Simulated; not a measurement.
**Computed properties of V**

V:
```
V
1.0
   -1.49821     1.49821     1.49821
    1.49821    -1.49821     1.49821
    1.49821     1.49821    -1.49821
V
1
Direct
  0.00000   0.00000   0.00000
```

Space group Im-3m (No. 229), bcc (W type); conventional cell a = 2.9964 Å, b = 2.9964 Å, c = 2.9964 Å, α = 90.00°, β = 90.00°, γ = 90.00°.

Method: PBE (plane waves, PAW). Structure relaxed to zero pressure with the same functional. Other levels are named where they apply.

Cell and energy:

```json
{
 "volume_per_atom": "13.45 Å³",
 "density": "6.29 g/cm³"
}
```

Electronic structure:

```json
{
  "electronic_character": "metallic (no gap)",
  "Density of states at the Fermi level": "1.8 states/eV per atom (mean over ±0.08 eV)"
}
```

Magnetism:

```json
{
 "magnetic_order": "non-magnetic (starting moments vanished)"
}
```

Mechanics:

```json
{
 "Bulk modulus (Birch–Murnaghan fit)": "182 GPa",
 "Pressure derivative B′": "3.8",
 "Elastic constants (relaxed ions, GPa)": "C11 = 267, C12 = 140, C44 = 23.1",
 "mechanical_stability": "stable (all eigenvalues of C positive)",
 "hill_bulk_and_shear_moduli": "182 and 35.1 GPa",
 "Young's modulus": "99.0 GPa",
 "Poisson's ratio": "0.41",
 "debye_temperature_from_the_elastic_constants": "335 K"
}
```

Measured values beside these (the calculation is for a static lattice, so differences also hold thermal and zero-point effects unless the basis says static lattice):

```tsv
quantity	measured	PBE	basis and source
a (Å)	3.021	2.996	static lattice; 0 K; static lattice: zero-point anharmonic expansion removed; as given in Daniel Mejia-Rodriguez, S. B. Trickey, Physical review. B. (2018), arXiv:1807.09216
B₀ (GPa)	161	182	static lattice; 0 K; corrected for temperature and zero-point phonon effects; as given in H. Levämäki, M. P. J. Punkkinen, K. Kokko et al., Physical Review B (2014), arXiv:1402.3671
C11 (GPa)	232	267	0 K or low temperature; 0 K; extrapolated to 0 K; zero-point effects included; as given in Rui Wang, Xiaoxiao Ma, Linfeng Zhang et al., Physical Review Materials (2022), arXiv:2209.12322
C12 (GPa)	119	140	0 K or low temperature; 0 K; extrapolated to 0 K; zero-point effects included; as given in Rui Wang, Xiaoxiao Ma, Linfeng Zhang et al., Physical Review Materials (2022), arXiv:2209.12322
C44 (GPa)	46.0	23.1	0 K or low temperature; 0 K; extrapolated to 0 K; zero-point effects included; as given in Rui Wang, Xiaoxiao Ma, Linfeng Zhang et al., Physical Review Materials (2022), arXiv:2209.12322
```

The PBE relaxation kept the symmetry of its start. The workflow began spin-polarised and lost its moments. As this level gives no gap, shear constants depend on the k-mesh and smearing (Fermi–Dirac, 0.1 eV here). On the denser mesh and wider smearing of the elastic run this cell carries a stress of 0.4 GPa.

Potentials: the later of the program's two PAW sets.
